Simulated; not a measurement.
# CH₂N (doublet): correlated methods under varied settings at distance N1–C2 = 1.101 Å

What do other methods and options give for CH₂N (doublet) at this geometry, and how long do they take?

Computed with an electronic-structure code, Gaussian basis. Level: the settings change from run to run.

22 further runs of the same task are left out: 4 for a known fault of the program, 15 that didn't finish, 3 set aside as unsound or not needed.

## 1. The system

The geometry derives from a PBE0/def2-TZVP stationary point (not a proven minimum). One bond is set to the value named and the two fragments are kept rigid.

4 atoms, charge 0, spin multiplicity 2.

Atoms are counted from 1 here; the program's logs count them from 0.

Bond lengths: N1–C2 1.101 Å, C2–H3 1.099 Å, C2–H4 1.099 Å. Angles: N1–C2–H3 121.4°, N1–C2–H4 121.4°, H3–C2–H4 117.1°.

## 2. CCSD(T)/STO-3G

in.yaml reads:

```yaml
crystal:
  periodic: [false, false, false]
  atoms:
    - {symbol: N, position_ang: [0.000000, 0.000000, 0.592090]}
    - {symbol: C, position_ang: [0.000000, 0.000000, -0.508910]}
    - {symbol: H, position_ang: [0.000000, -0.937350, -1.081839]}
    - {symbol: H, position_ang: [0.000000, 0.937349, -1.081839]}
basis:
  gaussian: {orbitals: STO-3G}
magnetization: {spin_polarized: false, initial_magnetization: 1}
hamiltonian: {xc: {name: r2SCAN}}
correlation: {method: ccsd_t, electrons: all, diis_vectors: 12}
```

Started as:

```console
$ dft run in.yaml --threads 1 --pin off --events-out ev --progress --plain --max-ram 2393MiB
```

The log of the run:

```text
Functional definition: r2SCAN
  name "r2SCAN"
  cite "Furness, Kaplan, Ning, Perdew & Sun, J. Phys. Chem. Lett. 11, 8208 (2020) doi:10.1021/acs.jpclett.0c02405"
  cite "Furness, Kaplan, Ning, Perdew & Sun, J. Phys. Chem. Lett. 11, 9248 (2020) doi:10.1021/acs.jpclett.0c03077"
  parent r2scan
  parameter k0 = 0.174
  parameter k1 = 0.065
  parameter a1 = 4.9479
  exchange = r2scan_x(k0 = k0, k1 = k1, a1 = a1)
  correlation = r2scan_c
161 factors; integrals over basis functions are off by at most 3.0e-5 eV
mean field evaluation 1: about -2520.0775 eV, gradient 1.8e1 eV
mean field evaluation 2: about -2520.0358 eV, gradient 1.8e1 eV
mean field evaluation 4: about -2521.1156 eV, gradient 6.9e-1 eV
mean field evaluation 8: about -2521.1173 eV, gradient 9.8e-4 eV
mean field -2521.11727357 eV, -92.6493509291 hartree, gradient 2.6e-6 eV, S^2 0.750000; 0 other end points of the search recorded, 0 dependent functions left out
mean field evaluation 16: about -2507.5861 eV, gradient 9.2e0 eV
reference -2507.74704087 eV, -92.1580039399 hartree; 8, 7 occupied and 4, 5 virtual orbitals, 161 factors
second order -2.63035872 eV of doubles, -0.16121371 eV of singles
cycle   1  -3.12875406 eV  change   -3.3e-1 eV  update   5.3e-2
cycle   2  -3.35281200 eV  change   -2.2e-1 eV  update   2.4e-2
cycle   3  -3.38531385 eV  change   -3.3e-2 eV  update   8.8e-3
cycle   4  -3.39162923 eV  change   -6.3e-3 eV  update   4.1e-3
cycle   5  -3.39218361 eV  change   -5.5e-4 eV  update   1.7e-3
cycle   6  -3.39284722 eV  change   -6.6e-4 eV  update   7.5e-4
cycle   7  -3.39327142 eV  change   -4.2e-4 eV  update   2.7e-4
cycle   8  -3.39337449 eV  change   -1.0e-4 eV  update   8.2e-5
cycle   9  -3.39337170 eV  change    2.8e-6 eV  update   1.4e-5
perturbative correction -0.03770461 eV, -0.0013856190 hartree
Total energy: -2511.17811718 eV, -92.2840936687 hartree
```

Run time: 0.76 s. Hardware: 1 thread of Intel Xeon 6975P-C, shared host.

From the report: correlation -3.4311 eV; T1 0.014; largest double amplitude 0.15. The orbitals are Kohn-Sham ones, so correlation energy and T1 don't compare with those on Hartree-Fock orbitals.

## 3. CASSCF(1,9)/cc-pVDZ

Changes to in.yaml since step 2:

```diff
@@ -8,5 +8,6 @@
 basis:
-  gaussian: {orbitals: STO-3G}
+  gaussian: {orbitals: cc-pVDZ}
 magnetization: {spin_polarized: false, initial_magnetization: 1}
-hamiltonian: {xc: {name: r2SCAN}}
-correlation: {method: ccsd_t, electrons: all, diis_vectors: 12}
+correlation: {active_space: {window: {electrons: 1, orbitals: 9}}}
+accuracy: high
+output: {forces: true}
```

Same command.

The log of the run, shortened:

```text
Functional definition: HF
  name "HF"
  cite "Fock, Z. Phys. 61, 126 (1930) doi:10.1007/BF01340294"
  parent pbe
[...]
822 factors; integrals over basis functions are off by at most 3.4e-9 eV
[...]
mean field -2541.30528068 eV, -93.3912465065 hartree, gradient 1.6e-8 eV, S^2 0.750000; 0 other end points of the search recorded, 0 dependent functions left out
reference -2541.30528068 eV, -93.3912465065 hartree; 8, 7 occupied and 30, 31 virtual orbitals, 822 factors
state -2541.30528068 eV, -93.3912465065 hartree
[...]
Total energy: -2541.30528068 eV, -93.3912465065 hartree
Atom 0 at     0.000000     0.000000     0.592090 Å, force     0.000000    -0.000000    18.003966 eV/Å
Atom 1 at     0.000000     0.000000    -0.508910 Å, force    -0.000000     0.000000   -17.566620 eV/Å
Atom 2 at     0.000000    -0.937350    -1.081839 Å, force    -0.000000     0.042096    -0.218673 eV/Å
Atom 3 at     0.000000     0.937349    -1.081839 Å, force     0.000000    -0.042096    -0.218673 eV/Å
Dipole moment:     0.000000     0.000000    -0.476855 e Å
```

It took 0.99 s on 1 thread of Intel Xeon 6975P-C, shared host.

From the report: 9 determinants; active occupations 1.00, 0.00, 0.00, 0.00, 0.00, 0.00, 0.00, 0.00, 0.00. With so small a space the active step adds no correlation: the energy is the mean field's.

## 4. CISD/6-31G*

Changes to in.yaml since step 3:

```diff
@@ -8,6 +8,5 @@
 basis:
-  gaussian: {orbitals: cc-pVDZ}
+  gaussian: {orbitals: "6-31G*"}
 magnetization: {spin_polarized: false, initial_magnetization: 1}
-correlation: {active_space: {window: {electrons: 1, orbitals: 9}}}
-accuracy: high
-output: {forces: true}
+correlation: {active_space: {ras: {orbitals: [5, 1, 26], electrons: 11, max_holes: 2, max_particles: 2}, fixed_orbitals: true}}
+scf: {lower_state_search: off}
```

Same command.

The log of the run:

```text
Functional definition: HF
  name "HF"
  cite "Fock, Z. Phys. 61, 126 (1930) doi:10.1007/BF01340294"
  parent pbe
  exchange = exact_x
  correlation = 0
these checks for a lower state are left out or cut short: stability, starts, cluster_reference, orbital_swaps, neighbouring_geometries, increment
344 factors; integrals over basis functions are off by at most 7.1e-4 eV
mean field evaluation 1: about -2538.8913 eV, gradient 2.4e1 eV
mean field evaluation 2: about -2538.8928 eV, gradient 2.4e1 eV
mean field evaluation 4: about -2540.9918 eV, gradient 2.6e0 eV
mean field evaluation 8: about -2541.0760 eV, gradient 3.4e-4 eV
mean field -2541.07604729 eV, -93.3828223348 hartree, gradient 1.3e-6 eV, S^2 0.750000; 0 other end points of the search recorded, 0 dependent functions left out
reference -2541.07604729 eV, -93.3828223348 hartree; 8, 7 occupied and 26, 27 virtual orbitals, 344 factors
state -2548.10961404 eV, -93.6413011454 hartree
Total energy: -2548.10961404 eV, -93.6413011454 hartree
Checks for a lower state left out: stability, starts, cluster_reference, orbital_swaps, neighbouring_geometries, increment
```

Run time: 1.3 s. Hardware: 1 thread of Intel Xeon 6975P-C, shared host.

From the report: 12,244 determinants.

## 5. CCSD on ROHF/6-31++G**

in.yaml reads:

```yaml
crystal:
  periodic: [false, false, false]
  atoms:
    - {symbol: N, position_ang: [0.000000, 0.000000, 0.592090]}
    - {symbol: C, position_ang: [0.000000, 0.000000, -0.508910]}
    - {symbol: H, position_ang: [0.000000, -0.937350, -1.081839]}
    - {symbol: H, position_ang: [0.000000, 0.937349, -1.081839]}
basis:
  gaussian: {orbitals: "6-31++G**"}
magnetization: {spin_polarized: false, initial_magnetization: 1}
correlation: {method: ccsd, electrons: valence}
scf: {omitted_lower_state_checks: [cluster_reference]}
```

Same command.

The log of the run, shortened:

```text
Functional definition: HF
  name "HF"
  cite "Fock, Z. Phys. 61, 126 (1930) doi:10.1007/BF01340294"
  parent pbe
[...]
459 factors; integrals over basis functions are off by at most 1.0e-3 eV
[...]
mean field -2541.27109582 eV, -93.3899902359 hartree, gradient 1.0e-6 eV, S^2 0.750000; 0 other end points of the search recorded, 0 dependent functions left out
2 core orbitals not correlated: weight in the atoms' cores, before any rotation towards them, 1.000 or more for the frozen orbitals, at most 0.000 for the correlated occupied ones
reference -2541.27109582 eV, -93.3899902359 hartree; 6, 5 occupied and 42, 43 virtual orbitals, 459 factors
second order -7.16408201 eV of doubles, -0.10168014 eV of singles
cycle   1  -7.63319601 eV  change   -3.6e-1 eV  update   6.8e-2
[...]
cycle  11  -7.94206040 eV  change   -6.6e-6 eV  update   5.2e-6
Total energy: -2549.21315622 eV, -93.6818555724 hartree
Checks for a lower state left out: cluster_reference
```

Run time: 0.93 s. Hardware: 1 thread of Intel Xeon 6975P-C, shared host.

From the report: correlation -7.9421 eV; T1 0.025; largest double amplitude 0.05.

## 6. CASCI(7,5)/STO-3G

Changes to in.yaml since step 5:

```diff
@@ -8,5 +8,5 @@
 basis:
-  gaussian: {orbitals: "6-31++G**"}
+  gaussian: {orbitals: STO-3G}
 magnetization: {spin_polarized: false, initial_magnetization: 1}
-correlation: {method: ccsd, electrons: valence}
-scf: {omitted_lower_state_checks: [cluster_reference]}
+correlation: {active_space: {window: {electrons: 7, orbitals: 5}, fixed_orbitals: true, states: [{multiplicity: 2, weights: [1, 1, 0.5, 0.5]}, {multiplicity: 4, weights: [1]}]}}
+output: {forces: true}
```

The command is unchanged.

The log of the run, shortened:

```text
Functional definition: HF
  name "HF"
  cite "Fock, Z. Phys. 61, 126 (1930) doi:10.1007/BF01340294"
  parent pbe
[...]
187 factors; integrals over basis functions are off by at most 3.2e-8 eV
[...]
mean field -2507.90979292 eV, -92.1639849676 hartree, gradient 9.6e-7 eV, S^2 0.750000; 0 other end points of the search recorded, 0 dependent functions left out
reference -2507.90979292 eV, -92.1639849676 hartree; 8, 7 occupied and 4, 5 virtual orbitals, 187 factors
state -2508.93762392 eV, -92.2017570601 hartree
state -2504.15763589 eV, -92.0260957399 hartree
state -2502.59967452 eV, -91.9688417157 hartree
state -2501.63495304 eV, -91.9333888551 hartree
state -2500.64322117 eV, -91.8969433810 hartree
[...]
Total energy: -2503.96394869 eV, -92.0189778666 hartree
Atom 0 at     0.000000     0.000000     0.592090 Å, force     0.000000     0.000000    35.270817 eV/Å
Atom 1 at     0.000000     0.000000    -0.508910 Å, force    -0.000000     0.000000   -34.057995 eV/Å
Atom 2 at     0.000000    -0.937350    -1.081839 Å, force    -0.000000     0.464734    -0.606411 eV/Å
Atom 3 at     0.000000     0.937349    -1.081839 Å, force     0.000000    -0.464734    -0.606411 eV/Å
Dipole moment:    -0.000000     0.000000    -0.280769 e Å
```

Wall time 0.12 s (1 thread of Intel Xeon 6975P-C, shared host).

From the report: 14 determinants; active occupations (of the averaged states) 1.99, 1.74, 1.58, 1.26, 0.42.

## 7. BCCD(T) on UHF/cc-pVDZ

in.yaml reads:

```yaml
crystal:
  periodic: [false, false, false]
  atoms:
    - {symbol: N, position_ang: [0.000000, 0.000000, 0.592090]}
    - {symbol: C, position_ang: [0.000000, 0.000000, -0.508910]}
    - {symbol: H, position_ang: [0.000000, -0.937350, -1.081839]}
    - {symbol: H, position_ang: [0.000000, 0.937349, -1.081839]}
basis:
  gaussian: {orbitals: cc-pVDZ, fitting: {mean_field: def2-universal-jkfit}}
magnetization: {spin_polarized: true, initial_magnetization: 1}
correlation: {method: bccd_t, electrons: all}
scf: {lower_state_search: off}
output: {forces: true}
```

The command is unchanged.

The log of the run, shortened:

```text
Functional definition: HF
  name "HF"
  cite "Fock, Z. Phys. 61, 126 (1930) doi:10.1007/BF01340294"
  parent pbe
[...]
188 factors; integrals over basis functions are off by at most 2.5e-1 eV
[...]
mean field -2541.50524743 eV, -93.3985951489 hartree, gradient 1.9e-6 eV, S^2 0.790043; 0 other end points of the search recorded, 0 dependent functions left out
reference -2541.50524743 eV, -93.3985951489 hartree; 8, 7 occupied and 30, 31 virtual orbitals, 188 factors
second order -6.91933349 eV of doubles, -0.00000000 eV of singles
cycle   1  -7.38149117 eV  change   -4.6e-1 eV  update   6.5e-2
[...]
cycle  13  -7.65214643 eV  change   -8.6e-7 eV  update   8.6e-7
perturbative correction -0.23932805 eV, -0.0087951438 hartree
[...]
Total energy: -2549.39672191 eV, -93.6886014870 hartree
Atom 0 at     0.000000     0.000000     0.592090 Å, force    -0.000000     0.000000    19.552608 eV/Å
Atom 1 at     0.000000     0.000000    -0.508910 Å, force     0.000000     0.000000   -17.983246 eV/Å
Atom 2 at     0.000000    -0.937350    -1.081839 Å, force    -0.000000    -0.548219    -0.784681 eV/Å
Atom 3 at     0.000000     0.937349    -1.081839 Å, force    -0.000000     0.548219    -0.784681 eV/Å
Dipole moment:    -0.000000    -0.000000    -0.453942 e Å
Checks for a lower state left out: starts, cluster_reference, orbital_swaps, neighbouring_geometries, increment
```

Wall time 3.6 s (1 thread of Intel Xeon 6975P-C, shared host).

From the report: ⟨S²⟩ of the determinant 0.790 (pure doublet: 0.75); correlation -7.8915 eV; largest double amplitude 0.10.

## 8. BCCD on ROHF/STO-3G

in.yaml reads:

```yaml
crystal:
  periodic: [false, false, false]
  atoms:
    - {symbol: N, position_ang: [0.000000, 0.000000, 0.592090]}
    - {symbol: C, position_ang: [0.000000, 0.000000, -0.508910]}
    - {symbol: H, position_ang: [0.000000, -0.937350, -1.081839]}
    - {symbol: H, position_ang: [0.000000, 0.937349, -1.081839]}
basis:
  gaussian: {orbitals: STO-3G}
magnetization: {spin_polarized: false, initial_magnetization: 1}
correlation: {method: bccd, electrons: outside_noble_gas, diis_vectors: 12}
```

Same command.

The log of the run, shortened:

```text
Functional definition: HF
  name "HF"
  cite "Fock, Z. Phys. 61, 126 (1930) doi:10.1007/BF01340294"
  parent pbe
[...]
161 factors; integrals over basis functions are off by at most 3.0e-5 eV
[...]
mean field -2507.90973622 eV, -92.1639828837 hartree, gradient 9.6e-7 eV, S^2 0.750000; 0 other end points of the search recorded, 0 dependent functions left out
2 core orbitals not correlated: weight in the atoms' cores, before any rotation towards them, 1.000 or more for the frozen orbitals, at most 0.000 for the correlated occupied ones
reference -2507.90973622 eV, -92.1639828837 hartree; 6, 5 occupied and 4, 5 virtual orbitals, 161 factors
second order -2.42692161 eV of doubles, -0.04769099 eV of singles
cycle   1  -2.94805869 eV  change   -4.7e-1 eV  update   6.2e-2
[...]
cycle  10  -3.22090372 eV  change   -9.2e-6 eV  update   7.4e-6
Total energy: -2511.13063994 eV, -92.2823489123 hartree
```

Wall time 0.3 s (1 thread of Intel Xeon 6975P-C, shared host).

From the report: correlation -3.2209 eV; largest double amplitude 0.15.

## 9. MRCISD+Q(relaxed)(3,4)/6-31G

Changes to in.yaml since step 8:

```diff
@@ -8,4 +8,6 @@
 basis:
-  gaussian: {orbitals: STO-3G}
+  gaussian: {orbitals: 6-31G}
 magnetization: {spin_polarized: false, initial_magnetization: 1}
-correlation: {method: bccd, electrons: outside_noble_gas, diis_vectors: 12}
+hamiltonian: {pseudopotentials: {relativity: scalar}}
+correlation: {method: fic_mrcisd_q_relaxed, electrons: outside_noble_gas, active_space: {window: {electrons: 3, orbitals: 4}, states: [{multiplicity: 2, weights: [1, 1, 0.5]}, {multiplicity: 4, weights: [1]}]}}
+scf: {lower_state_search: light}
```

The command is unchanged.

The log of the run, shortened:

```text
Functional definition: HF
  name "HF"
  cite "Fock, Z. Phys. 61, 126 (1930) doi:10.1007/BF01340294"
  parent pbe
[...]
515 factors; integrals over basis functions are off by at most 8.2e-8 eV
[...]
mean field -2540.88735325 eV, -93.3758879565 hartree, gradient 1.5e-6 eV, S^2 0.750000; 0 other end points of the search recorded, 0 dependent functions left out
reference -2540.88735325 eV, -93.3758879565 hartree; 8, 7 occupied and 14, 15 virtual orbitals, 515 factors
state -2541.70270570 eV, -93.4058516065 hartree
state -2536.46943283 eV, -93.2135323756 hartree
state -2535.28621722 eV, -93.1700500040 hartree
contracted CI cycle   1: correlation -0.00000000 eV, -0.0000000000 hartree, residual 1.78e1 eV
contracted CI cycle   2: correlation -3.93965863 eV, -0.1447797841 hartree, residual 3.63e0 eV
contracted CI cycle   3: correlation -4.14239404 eV, -0.1522301732 hartree, residual 1.35e0 eV
[...]
state -2534.55811934 eV, -93.1432929007 hartree
contracted CI cycle   1: correlation 0.00000000 eV, 0.0000000000 hartree, residual 1.66e1 eV
contracted CI cycle   2: correlation -3.60516627 eV, -0.1324874166 hartree, residual 2.77e0 eV
contracted CI cycle   3: correlation -3.74268473 eV, -0.1375411269 hartree, residual 7.96e-1 eV
contracted CI cycle   4: correlation -3.75616558 eV, -0.1380365392 hartree, residual 2.42e-1 eV
contracted CI cycle   5: correlation -3.75766784 eV, -0.1380917462 hartree, residual 9.13e-2 eV
contracted CI cycle   6: correlation -3.75787172 eV, -0.1380992386 hartree, residual 3.27e-2 eV
contracted CI cycle   7: correlation -3.75789421 eV, -0.1381000652 hartree, residual 1.01e-2 eV
contracted CI cycle   8: correlation -3.75789644 eV, -0.1381001471 hartree, residual 3.06e-3 eV
contracted CI cycle   9: correlation -3.75789663 eV, -0.1381001539 hartree, residual 9.44e-4 eV
state -2534.55811934 eV, -93.1432929007 hartree; corrected -2538.55419771 eV, -93.2901460720 hartree
Total energy: -2541.59955293 eV, -93.4020608122 hartree
Relativity: scalar
```

It took 0.81 s on 1 thread of Intel Xeon 6975P-C, shared host.

From the report: 12 determinants; active occupations (of the averaged states) 1.43, 1.07, 0.49, 0.01.

## 10. BCCD(T) on ROHF/6-31++G**

in.yaml reads:

```yaml
crystal:
  periodic: [false, false, false]
  atoms:
    - {symbol: N, position_ang: [0.000000, 0.000000, 0.592090]}
    - {symbol: C, position_ang: [0.000000, 0.000000, -0.508910]}
    - {symbol: H, position_ang: [0.000000, -0.937350, -1.081839]}
    - {symbol: H, position_ang: [0.000000, 0.937349, -1.081839]}
basis:
  gaussian: {orbitals: "6-31++G**"}
magnetization: {spin_polarized: false, initial_magnetization: 1}
correlation: {method: bccd_t, electrons: outside_noble_gas}
output: {forces: true}
```

The command is unchanged.

The log of the run, shortened:

```text
Functional definition: HF
  name "HF"
  cite "Fock, Z. Phys. 61, 126 (1930) doi:10.1007/BF01340294"
  parent pbe
[...]
459 factors; integrals over basis functions are off by at most 1.0e-3 eV
[...]
mean field -2541.27109582 eV, -93.3899902359 hartree, gradient 1.0e-6 eV, S^2 0.750000; 0 other end points of the search recorded, 0 dependent functions left out
[...]
2 core orbitals not correlated: weight in the atoms' cores, before any rotation towards them, 1.000 or more for the frozen orbitals, at most 0.000 for the correlated occupied ones
reference -2541.27109582 eV, -93.3899902359 hartree; 6, 5 occupied and 42, 43 virtual orbitals, 459 factors
second order -7.16408201 eV of doubles, -0.10168014 eV of singles
cycle   1  -7.66932328 eV  change   -4.0e-1 eV  update   6.9e-2
[...]
cycle  12  -7.92634650 eV  change   -4.3e-8 eV  update   1.0e-6
perturbative correction -0.25950864 eV, -0.0095367667 hartree
[...]
Total energy: -2549.45695096 eV, -93.6908148638 hartree
Atom 0 at     0.000000     0.000000     0.592090 Å, force     0.000000     0.000000    19.224059 eV/Å
Atom 1 at     0.000000     0.000000    -0.508910 Å, force    -0.000000    -0.000000   -18.183840 eV/Å
Atom 2 at     0.000000    -0.937350    -1.081839 Å, force     0.000000    -0.130108    -0.520110 eV/Å
Atom 3 at     0.000000     0.937349    -1.081839 Å, force     0.000000     0.130108    -0.520110 eV/Å
Dipole moment:    -0.000000    -0.000000    -0.509672 e Å
```

Wall time 6 s (1 thread of Intel Xeon 6975P-C, shared host); peak memory 0.28 GiB.

From the report: correlation -8.1859 eV; largest double amplitude 0.05.

## 11. All runs side by side

Where basis and cores are those of an earlier UCCSDT(Q)/cc-pVDZ run (-2549.3054 eV), and the state is the same kind, the miss against it is given.

| level | correlated | functions | energy (eV) | from UCCSDT(Q) (meV) | time |
| --- | --- | --- | --- | --- | --- |
| CCSD(T)/STO-3G (on r2SCAN orbitals) | all | 12 | -2511.1781 |  | 0.76 s |
| CASSCF(1,9)/cc-pVDZ |  | 38 | -2541.3053 | 8000.1 | 0.99 s |
| CISD/6-31G* | valence | 34 | -2548.1096 |  | 1.3 s |
| CCSD on ROHF/6-31++G** | valence | 50 | -2549.2132 |  | 0.93 s |
| CASCI(7,5)/STO-3G (mean of several states) |  | 12 | -2503.9639 |  | 0.12 s |
| BCCD(T) on UHF/cc-pVDZ | all | 38 | -2549.3967 |  | 3.6 s |
| BCCD on ROHF/STO-3G | outside noble gas | 12 | -2511.1306 |  | 0.3 s |
| MRCISD+Q(relaxed)(3,4)/6-31G (mean of several states, relativity set) | outside noble gas | 22 | -2541.5996 |  | 0.81 s |
| BCCD(T) on ROHF/6-31++G** | outside noble gas | 50 | -2549.4570 |  | 6 s |

## 12. Summary of results

| quantity | value |
| --- | --- |
| runs | 9 |
| quickest | CASCI(7,5)/STO-3G (mean of several states), 0.12 s |
| slowest | BCCD(T) on ROHF/6-31++G**, 6 s |

**Reading.** Total energies in different bases, with other cores or another treatment of relativity can't be set against each other. BCCD(T) on ROHF/6-31++G** took 50 times as long as CASCI(7,5)/STO-3G (mean of several states); the jobs differ in more than the method. Hartree-Fock, CASSCF and CASCI lack dynamic correlation by design.
